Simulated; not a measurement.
# LiMgH (triplet): correlated methods under varied settings at scale of all distances = 1.113

What do other methods and options give for LiMgH (triplet) at this geometry, and how long do they take?

Computed with an electronic-structure code, Gaussian basis. Level: the settings change from run to run.

28 further runs of the same task are left out: 16 for a known fault of the program, 10 that didn't finish, 2 set aside as unsound or not needed. Runs told in other sessions of the task aren't counted.

## 1. What is computed

The geometry derives from a PBE0/def2-TZVP stationary point (not a proven minimum). All distances are scaled together.

3 atoms, charge 0, spin multiplicity 3.

Atoms are counted from 1 here; the program's logs count them from 0.

Bond lengths: Li1–H3 1.992 Å, Mg2–H3 2.016 Å. Angles: Li1–H3–Mg2 104.5°.

## 2. NEVPT2(4,4)/cc-pVDZ

Input file in.yaml:

```yaml
crystal:
  periodic: [false, false, false]
  atoms:
    - {symbol: Li, position_ang: [0.000000, -0.152812, 2.432613]}
    - {symbol: Mg, position_ang: [0.000000, -0.003897, -0.732976]}
    - {symbol: H, position_ang: [0.000000, 1.146286, 0.922878]}
basis:
  gaussian: {orbitals: cc-pVDZ, point_charges: [{charge: -1.00, position_ang: [4.103, 0.800, -0.415]}]}
magnetization: {spin_polarized: false, initial_magnetization: 2}
correlation: {method: sc_nevpt2, electrons: all, active_space: {window: {electrons: 4, orbitals: 4}}}
scf: {lower_state_search: full}
output: {forces: true}
```

The run is started by

```
$ dft run in.yaml --threads 1 --pin off --events-out ev --progress --plain --max-ram 2393MiB
```

What it wrote:

```text
Functional definition: HF
  name "HF"
  cite "Fock, Z. Phys. 61, 126 (1930) doi:10.1007/BF01340294"
  parent pbe
  exchange = exact_x
  correlation = 0
336 factors; integrals over basis functions are off by at most 1.2e-3 eV
mean field evaluation 1: about -5648.4684 eV, gradient 4.5e0 eV
mean field evaluation 2: about -5648.4843 eV, gradient 4.6e0 eV
mean field evaluation 4: about -5649.2062 eV, gradient 1.1e0 eV
mean field evaluation 8: about -5649.2612 eV, gradient 1.1e-2 eV
mean field evaluation 16: about -5648.7406 eV, gradient 2.0e0 eV
mean field evaluation 32: about -5649.2612 eV, gradient 1.2e-2 eV
mean field -5649.26119286 eV, -207.6065196307 hartree, gradient 1.7e-6 eV, S^2 2.000000; 5 other end points of the search recorded, 0 dependent functions left out
reference -5649.26119286 eV, -207.6065196307 hartree; 9, 7 occupied and 28, 30 virtual orbitals, 336 factors
state -5649.69394261 eV, -207.6224228907 hartree
state -5649.69394261 eV, -207.6224228907 hartree; corrected -5650.19382854 eV, -207.6407933598 hartree
the calculation of the forces begins
Total energy: -5650.19382854 eV, -207.6407933598 hartree
Atom 0 at     0.000000    -0.152812     2.432613 Å, force     0.009240     0.179095    -0.194950 eV/Å
Atom 1 at     0.000000    -0.003897    -0.732976 Å, force     0.421909     0.668511     0.856792 eV/Å
Atom 2 at     0.000000     1.146286     0.922878 Å, force    -0.087205    -0.755436    -0.607122 eV/Å
Dipole moment:     0.756460     0.522236    -0.922782 e Å
```

It took 0.57 s on 1 thread of Arm Neoverse V2, shared host.

From the report: 36 determinants; active occupations 1.97, 1.00, 1.00, 0.03.

## 3. CCSD on ROHF/def2-mTZVP

Input file in.yaml:

```yaml
crystal:
  periodic: [false, false, false]
  atoms:
    - {symbol: Li, position_ang: [0.000000, -0.152812, 2.432613]}
    - {symbol: Mg, position_ang: [0.000000, -0.003897, -0.732976]}
    - {symbol: H, position_ang: [0.000000, 1.146286, 0.922878]}
basis:
  gaussian: {orbitals: def2-mTZVP}
magnetization: {spin_polarized: false, initial_magnetization: 2}
correlation: {method: ccsd, electrons: outside_noble_gas}
scf: {lower_state_search: light}
output: {forces: true}
```

Same command.

What it wrote (excerpt; [...] marks lines left out):

```text
Functional definition: HF
  name "HF"
  cite "Fock, Z. Phys. 61, 126 (1930) doi:10.1007/BF01340294"
  parent pbe
[...]
285 factors; integrals over basis functions are off by at most 2.6e-4 eV
[...]
mean field -5648.20778963 eV, -207.5678077763 hartree, gradient 1.6e-6 eV, S^2 2.000000; 2 other end points of the search recorded, 0 dependent functions left out
determinant -5648.20778963 eV, -207.5678077763 hartree, with singles and doubles -5648.95942515 eV, -207.5954298720 hartree
determinant -5645.93265667 eV, -207.4841981819 hartree, with singles and doubles -5646.76870174 eV, -207.5149222716 hartree
determinant -5645.25707470 eV, -207.4593710024 hartree, with singles and doubles -5646.11468834 eV, -207.4908877224 hartree
6 core orbitals not correlated: weight in the atoms' cores, before any rotation towards them, 1.000 or more for the frozen orbitals, at most 0.000 for the correlated occupied ones
reference -5648.20778963 eV, -207.5678077763 hartree; 3, 1 occupied and 16, 18 virtual orbitals, 285 factors
second order -0.46982758 eV of doubles, -0.01342227 eV of singles
cycle   1  -0.74837645 eV  change   -3.1e-2 eV  update   1.4e-2
[...]
cycle  11  -0.75974279 eV  change   -7.7e-8 eV  update   4.1e-7
[...]
Total energy: -5648.96753242 eV, -207.5957278089 hartree
Atom 0 at     0.000000    -0.152812     2.432613 Å, force    -0.000000     0.009738    -0.012659 eV/Å
Atom 1 at     0.000000    -0.003897    -0.732976 Å, force     0.000000     0.548784     0.791571 eV/Å
Atom 2 at     0.000000     1.146286     0.922878 Å, force     0.000000    -0.558522    -0.778911 eV/Å
Dipole moment:     0.000000     0.015424    -1.092113 e Å
```

Wall time 0.42 s (1 thread of Arm Neoverse V2, shared host).

From the report: correlation -0.7597 eV; T1 0.041; largest double amplitude 0.05.

## 4. CCSDT on ROHF/STO-3G

Edit in.yaml of step 3 so:

```diff
@@ -7,6 +7,5 @@
 basis:
-  gaussian: {orbitals: def2-mTZVP}
+  gaussian: {orbitals: STO-3G}
 magnetization: {spin_polarized: false, initial_magnetization: 2}
-correlation: {method: ccsd, electrons: outside_noble_gas}
+correlation: {method: ccsdt, electrons: outside_noble_gas}
 scf: {lower_state_search: light}
-output: {forces: true}
```

Same command.

What it wrote (excerpt; [...] marks lines left out):

```text
Functional definition: HF
  name "HF"
  cite "Fock, Z. Phys. 61, 126 (1930) doi:10.1007/BF01340294"
  parent pbe
[...]
232 factors; integrals over basis functions are off by at most 9.1e-8 eV
[...]
mean field -5576.96057371 eV, -204.9495208840 hartree, gradient 1.7e-6 eV, S^2 2.000000; 3 other end points of the search recorded, 0 dependent functions left out
[...]
determinant -5576.96057371 eV, -204.9495208840 hartree, with singles and doubles -5577.70998749 eV, -204.9770613326 hartree
determinant -5575.08435132 eV, -204.8805709830 hartree, with singles and doubles -5575.91839168 eV, -204.9112214009 hartree
6 core orbitals not correlated: weight in the atoms' cores, before any rotation towards them, 1.000 or more for the frozen orbitals, at most 0.000 for the correlated occupied ones
reference -5576.96057371 eV, -204.9495208840 hartree; 3, 1 occupied and 6, 8 virtual orbitals, 232 factors
second order -0.45018762 eV of doubles, -0.01326990 eV of singles
cycle   1  -0.62026220 eV  change   -1.6e-1 eV  update   4.8e-2
[...]
cycle  15  -0.77336483 eV  change   -1.3e-7 eV  update   2.5e-7
Total energy: -5577.73393854 eV, -204.9779415174 hartree
```

Wall time 0.48 s (1 thread of Arm Neoverse V2, shared host).

From the report: correlation -0.7734 eV; T1 0.036; largest double amplitude 0.05.

## 5. CCSD/cc-pVDZ

Edit in.yaml of step 4 so:

```diff
@@ -7,5 +7,7 @@
 basis:
-  gaussian: {orbitals: STO-3G}
+  gaussian: {orbitals: cc-pVDZ}
 magnetization: {spin_polarized: false, initial_magnetization: 2}
-correlation: {method: ccsdt, electrons: outside_noble_gas}
-scf: {lower_state_search: light}
+hamiltonian: {xc: {name: PBE0}}
+correlation: {method: ccsd, electrons: outside_noble_gas}
+scf: {lower_state_search: off}
+output: {forces: true}
```

Same command.

What it wrote (excerpt; [...] marks lines left out):

```text
Functional definition: PBE0
  name "PBE0"
  cite "Adamo & Barone, J. Chem. Phys. 110, 6158 (1999) doi:10.1063/1.478522"
  cite "Perdew, Burke & Ernzerhof, Phys. Rev. Lett. 77, 3865 (1996) doi:10.1103/PhysRevLett.77.3865"
  parent pbe
[...]
336 factors; integrals over basis functions are off by at most 1.2e-3 eV
[...]
mean field -5659.81024653 eV, -207.9941902026 hartree, gradient 2.8e-6 eV, S^2 2.000000; 0 other end points of the search recorded, 0 dependent functions left out
6 core orbitals not correlated: weight in the atoms' cores, before any rotation towards them, 1.000 or more for the frozen orbitals, at most 0.000 for the correlated occupied ones
reference -5648.58219763 eV, -207.5815670164 hartree; 3, 1 occupied and 28, 30 virtual orbitals, 336 factors
second order -0.90305291 eV of doubles, -0.08093292 eV of singles
cycle   1  -1.18763896 eV  change   -2.0e-1 eV  update   4.5e-2
[...]
cycle  15  -1.27997180 eV  change   -1.4e-7 eV  update   2.0e-7
[...]
Total energy: -5649.86216943 eV, -207.6286051124 hartree
Atom 0 at     0.000000    -0.152812     2.432613 Å, force    -0.000000     0.132495    -0.462819 eV/Å
Atom 1 at     0.000000    -0.003897    -0.732976 Å, force    -0.000000     0.431462     0.969978 eV/Å
Atom 2 at     0.000000     1.146286     0.922878 Å, force     0.000000    -0.563958    -0.507159 eV/Å
Dipole moment:    -0.000000     0.261687     0.151909 e Å
Checks for a lower state left out: starts, cluster_reference, orbital_swaps, neighbouring_geometries, increment
```

Run time: 2.7 s. Hardware: 1 thread of Arm Neoverse V2, shared host.

From the report: correlation -1.2800 eV; T1 0.029; largest double amplitude 0.04. The orbitals are Kohn-Sham ones, so correlation energy and T1 don't compare with those on Hartree-Fock orbitals.

## 6. CCSD/aug-cc-pVDZ

Edit in.yaml of step 5 so:

```diff
@@ -7,4 +7,4 @@
 basis:
-  gaussian: {orbitals: cc-pVDZ}
-magnetization: {spin_polarized: false, initial_magnetization: 2}
+  gaussian: {orbitals: aug-cc-pVDZ}
+magnetization: {spin_polarized: true, initial_magnetization: 2}
 hamiltonian: {xc: {name: PBE0}}
```

Same command.

What it wrote (excerpt; [...] marks lines left out):

```text
Functional definition: PBE0
  name "PBE0"
  cite "Adamo & Barone, J. Chem. Phys. 110, 6158 (1999) doi:10.1063/1.478522"
  cite "Perdew, Burke & Ernzerhof, Phys. Rev. Lett. 77, 3865 (1996) doi:10.1103/PhysRevLett.77.3865"
  parent pbe
[...]
544 factors; integrals over basis functions are off by at most 5.1e-4 eV
[...]
mean field -5659.83808722 eV, -207.9952133293 hartree, gradient 9.1e-6 eV, S^2 2.002351; 0 other end points of the search recorded, 0 dependent functions left out
6 core orbitals not correlated: weight in the atoms' cores, before any rotation towards them, 1.000 or more for the frozen orbitals, at most 0.000 for the correlated occupied ones
reference -5648.62468158 eV, -207.5831282726 hartree; 3, 1 occupied and 50, 52 virtual orbitals, 544 factors
second order -0.95290256 eV of doubles, -0.06854427 eV of singles
cycle   1  -1.24153430 eV  change   -2.2e-1 eV  update   4.8e-2
[...]
cycle  16  -1.34583447 eV  change   -4.1e-8 eV  update   1.8e-7
[...]
Total energy: -5649.97051605 eV, -207.6325867773 hartree
Atom 0 at     0.000000    -0.152812     2.432613 Å, force     0.000000     0.137122    -0.452118 eV/Å
Atom 1 at     0.000000    -0.003897    -0.732976 Å, force    -0.000000     0.393635     0.897364 eV/Å
Atom 2 at     0.000000     1.146286     0.922878 Å, force    -0.000000    -0.530756    -0.445246 eV/Å
Dipole moment:    -0.000000     0.236261     0.247435 e Å
Checks for a lower state left out: starts, cluster_reference, orbital_swaps, neighbouring_geometries, increment
```

Run time: 7 s. Hardware: 1 thread of Arm Neoverse V2, shared host.

From the report: ⟨S²⟩ of the determinant 2.002 (pure triplet: 2.00); correlation -1.3458 eV; T1 0.032; largest double amplitude 0.03. The orbitals are Kohn-Sham ones, so correlation energy and T1 don't compare with those on Hartree-Fock orbitals.

## 7. BCCD(T) on UHF/def2-SVPD

Input file in.yaml:

```yaml
crystal:
  periodic: [false, false, false]
  atoms:
    - {symbol: Li, position_ang: [0.000000, -0.152812, 2.432613]}
    - {symbol: Mg, position_ang: [0.000000, -0.003897, -0.732976]}
    - {symbol: H, position_ang: [0.000000, 1.146286, 0.922878]}
basis:
  gaussian: {orbitals: def2-SVPD}
magnetization: {spin_polarized: true, initial_magnetization: 2}
correlation: {method: bccd_t, electrons: outside_noble_gas}
accuracy: high
```

Same command.

What it wrote (excerpt; [...] marks lines left out):

```text
Functional definition: HF
  name "HF"
  cite "Fock, Z. Phys. 61, 126 (1930) doi:10.1007/BF01340294"
  parent pbe
[...]
814 factors; integrals over basis functions are off by at most 3.7e-9 eV
[...]
mean field -5646.66296865 eV, -207.5110366521 hartree, gradient 2.7e-8 eV, S^2 2.004039; 14 other end points of the search recorded, 0 dependent functions left out
determinant -5646.66296865 eV, -207.5110366521 hartree, with singles and doubles -5647.81838589 eV, -207.5534974525 hartree
determinant -5645.94878864 eV, -207.4847910212 hartree, with singles and doubles -5647.17395242 eV, -207.5298149595 hartree
determinant -5645.62052898 eV, -207.4727277009 hartree, with singles and doubles -5646.81458827 eV, -207.5166085706 hartree
determinant -5644.53585479 eV, -207.4328666596 hartree, with singles and doubles -5645.75900506 eV, -207.4778166032 hartree
determinant -5644.46508007 eV, -207.4302657365 hartree, with singles and doubles -5645.64990716 eV, -207.4738073294 hartree
determinant -5643.96435914 eV, -207.4118645819 hartree, with singles and doubles -5645.19473863 eV, -207.4570801943 hartree
determinant -5643.81089125 eV, -207.4062247411 hartree, with singles and doubles -5644.94390227 eV, -207.4478621281 hartree
determinant -5643.60433236 eV, -207.3986338419 hartree, with singles and doubles -5644.75332841 eV, -207.4408586678 hartree
6 core orbitals not correlated: weight in the atoms' cores, before any rotation towards them, 1.000 or more for the frozen orbitals, at most 0.000 for the correlated occupied ones
reference -5646.66296865 eV, -207.5110366521 hartree; 3, 1 occupied and 32, 34 virtual orbitals, 814 factors
second order -0.81376732 eV of doubles, -0.00000000 eV of singles
cycle   1  -1.14316977 eV  change   -5.5e-2 eV  update   1.7e-2
[...]
cycle  27  -1.14757907 eV  change   1.2e-10 eV  update  2.5e-10
perturbative correction -0.02389739 eV, -0.0008782127 hartree
Total energy: -5647.83444510 eV, -207.5540876179 hartree
```

It took 3 s on 1 thread of Arm Neoverse V2, shared host.

From the report: ⟨S²⟩ of the determinant 2.004 (pure triplet: 2.00); correlation -1.1715 eV; largest double amplitude 0.03.

## 8. BCCD(T) on ROHF/def2-SVP

Input file in.yaml:

```yaml
crystal:
  periodic: [false, false, false]
  atoms:
    - {symbol: Li, position_ang: [0.000000, -0.152812, 2.432613]}
    - {symbol: Mg, position_ang: [0.000000, -0.003897, -0.732976]}
    - {symbol: H, position_ang: [0.000000, 1.146286, 0.922878]}
basis:
  gaussian: {orbitals: def2-SVP, point_charges: [{charge: 1.00, position_ang: [3.604, -0.054, 0.050]}]}
magnetization: {spin_polarized: false, initial_magnetization: 2}
correlation: {method: bccd_t, electrons: valence, diis_vectors: 4}
```

Launched as before.

What it wrote (excerpt; [...] marks lines left out):

```text
Functional definition: HF
  name "HF"
  cite "Fock, Z. Phys. 61, 126 (1930) doi:10.1007/BF01340294"
  parent pbe
[...]
324 factors; integrals over basis functions are off by at most 7.3e-4 eV
[...]
mean field -5647.49062914 eV, -207.5414526143 hartree, gradient 1.3e-6 eV, S^2 2.000000; 6 other end points of the search recorded, 0 dependent functions left out
[...]
determinant -5647.49062914 eV, -207.5414526143 hartree, with singles and doubles -5648.77878228 eV, -207.5887913691 hartree
determinant -5646.91211355 eV, -207.5201925585 hartree, with singles and doubles -5648.24236694 eV, -207.5690784688 hartree
determinant -5644.41800214 eV, -207.4285356548 hartree, with singles and doubles -5645.87503367 eV, -207.4820805757 hartree
determinant -5647.49062914 eV, -207.5414526143 hartree, with singles and doubles -5648.79035001 eV, -207.5892164753 hartree
determinant -5646.91211355 eV, -207.5201925585 hartree, with singles and doubles -5648.25874783 eV, -207.5696804556 hartree
1 core orbitals not correlated: weight in the atoms' cores, before any rotation towards them, 1.000 or more for the frozen orbitals, at most 0.000 for the correlated occupied ones
reference -5647.49062914 eV, -207.5414526143 hartree; 8, 6 occupied and 23, 25 virtual orbitals, 324 factors
second order -0.97645312 eV of doubles, -0.00719474 eV of singles
cycle   1  -1.30050825 eV  change   -7.9e-4 eV  update   3.9e-3
[...]
cycle  11  -1.29938892 eV  change   -1.5e-6 eV  update   1.1e-5
perturbative correction -0.02640999 eV, -0.0009705494 hartree
Total energy: -5648.81642805 eV, -207.5901748257 hartree
```

It took 2 s on 1 thread of Arm Neoverse V2, shared host.

From the report: correlation -1.3258 eV; largest double amplitude 0.04.

## 9. CASSCF(4,6)/def2-SVP

Input file in.yaml:

```yaml
crystal:
  periodic: [false, false, false]
  atoms:
    - {symbol: Li, position_ang: [0.000000, -0.152812, 2.432613]}
    - {symbol: Mg, position_ang: [0.000000, -0.003897, -0.732976]}
    - {symbol: H, position_ang: [0.000000, 1.146286, 0.922878]}
basis:
  gaussian: {orbitals: def2-SVP}
magnetization: {spin_polarized: false, initial_magnetization: 2}
correlation: {active_space: {window: {electrons: 4, orbitals: 6}}}
output: {forces: true}
```

The command is unchanged.

What it wrote (excerpt; [...] marks lines left out):

```text
Functional definition: HF
  name "HF"
  cite "Fock, Z. Phys. 61, 126 (1930) doi:10.1007/BF01340294"
  parent pbe
[...]
324 factors; integrals over basis functions are off by at most 7.3e-4 eV
[...]
mean field -5646.56006016 eV, -207.5072548350 hartree, gradient 2.1e-6 eV, S^2 2.000000; 9 other end points of the search recorded, 0 dependent functions left out
reference -5646.56006016 eV, -207.5072548350 hartree; 9, 7 occupied and 23, 25 virtual orbitals, 324 factors
state -5647.22017215 eV, -207.5315135031 hartree
[...]
Total energy: -5647.22017215 eV, -207.5315135031 hartree
Atom 0 at     0.000000    -0.152812     2.432613 Å, force    -0.000000     0.153352    -0.449673 eV/Å
Atom 1 at     0.000000    -0.003897    -0.732976 Å, force     0.000000     0.457551     0.965313 eV/Å
Atom 2 at     0.000000     1.146286     0.922878 Å, force    -0.000000    -0.610903    -0.515640 eV/Å
Dipole moment:    -0.000000     0.184748     0.182957 e Å
```

Wall time 1.4 s (1 thread of Arm Neoverse V2, shared host).

From the report: 225 determinants; active occupations 1.96, 1.00, 1.00, 0.02, 0.01, 0.00.

## 10. NEVPT4(SD)(2,6)/def2-SVP

Edit in.yaml of step 9 so:

```diff
@@ -9,3 +9,2 @@
 magnetization: {spin_polarized: false, initial_magnetization: 2}
-correlation: {active_space: {window: {electrons: 4, orbitals: 6}}}
-output: {forces: true}
+correlation: {method: fic_nevpt4_sd, electrons: outside_noble_gas, active_space: {window: {electrons: 2, orbitals: 6}, states: [{multiplicity: 3, weights: [1, 0.5]}], root: 1}}
```

Launched as before.

What it wrote (excerpt; [...] marks lines left out):

```text
Functional definition: HF
  name "HF"
  cite "Fock, Z. Phys. 61, 126 (1930) doi:10.1007/BF01340294"
  parent pbe
[...]
566 factors; integrals over basis functions are off by at most 1.6e-7 eV
[...]
mean field -5646.56010435 eV, -207.5072564588 hartree, gradient 2.1e-6 eV, S^2 2.000000; 9 other end points of the search recorded, 0 dependent functions left out
reference -5646.56010435 eV, -207.5072564588 hartree; 9, 7 occupied and 23, 25 virtual orbitals, 566 factors
state -5646.61706624 eV, -207.5093497697 hartree
state -5645.84085140 eV, -207.4808244006 hartree
state -5646.61706624 eV, -207.5093497697 hartree; corrected -5647.62081431 eV, -207.5462368312 hartree
state -5645.84085140 eV, -207.4808244006 hartree; corrected -5646.90884104 eV, -207.5200722960 hartree
Total energy: -5646.90884104 eV, -207.5200722960 hartree
```

Wall time 1.6 s (1 thread of Arm Neoverse V2, shared host).


## 11. The runs in one table

```csv
level,correlated,functions,energy (eV),time
"NEVPT2(4,4)/cc-pVDZ (beside a point charge)",all,37,-5650.1938,0.57 s
CCSD on ROHF/def2-mTZVP,outside noble gas,25,-5648.9675,0.42 s
CCSDT on ROHF/STO-3G,outside noble gas,15,-5577.7339,0.48 s
CCSD/cc-pVDZ (on PBE0 orbitals),outside noble gas,37,-5649.8622,2.7 s
CCSD/aug-cc-pVDZ (on PBE0 orbitals),outside noble gas,59,-5649.9705,7 s
BCCD(T) on UHF/def2-SVPD,outside noble gas,41,-5647.8344,3 s
BCCD(T) on ROHF/def2-SVP (beside a point charge),valence,32,-5648.8164,2 s
"CASSCF(4,6)/def2-SVP",,32,-5647.2202,1.4 s
"NEVPT4(SD)(2,6)/def2-SVP (excited root 1 of an average)",outside noble gas,32,-5646.9088,1.6 s
```

## 12. What came out

| quantity | value |
| --- | --- |
| runs | 9 |
| quickest | CCSD on ROHF/def2-mTZVP, 0.42 s |
| slowest | CCSD/aug-cc-pVDZ (on PBE0 orbitals), 7 s |

Total energies in different bases, with other cores or another treatment of relativity can't be set against each other. CCSD/aug-cc-pVDZ (on PBE0 orbitals) took 17 times as long as CCSD on ROHF/def2-mTZVP; the jobs differ in more than the method.
